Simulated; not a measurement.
Cu₃Au (Cu3Au type): measured values beside static-lattice DFT from the program (plane waves, PAW), each functional on its own relaxed cell.

Basis and source of the measured values:
- a, V: temperature not stated; as given in Niraj K. Nepal, Santosh Adhikari, Jefferson E. Bates et al., Physical review. B. (2019), arXiv:1905.09348
- ΔH_f: room temperature; 320 K; as given in Niraj K. Nepal, Santosh Adhikari, Jefferson E. Bates et al., Physical review. B. (2019), arXiv:1905.09348

```json
[
 {"quantity": "a (Å)", "measured": "3.750", "r²SCAN": "[?]"},
 {"quantity": "V (Å³/atom)", "measured": "13.18", "r²SCAN": "[?]"},
 {"quantity": "ΔH_f (eV/atom)", "measured": "-0.07", "r²SCAN": "[?]"}
]
```

Task: Fill in the missing entries.

Result: 
- a (Å), r²SCAN: 3.734
- V (Å³/atom), r²SCAN: 13.02
- ΔH_f (eV/atom), r²SCAN: -0.04

Where the basis is not the static lattice, differences also hold thermal and zero-point effects, which the calculations leave out.

The cell was relaxed under the symmetry of its start. Rows with no word on spin ran without spin polarisation. Spin–orbit coupling is left out wherever it is not named.

Potentials: the later of the program's two PAW sets.

The program is a plane-wave DFT code.

Formation energies count from the lowest solids of the elements computed at the same level, not from gases.
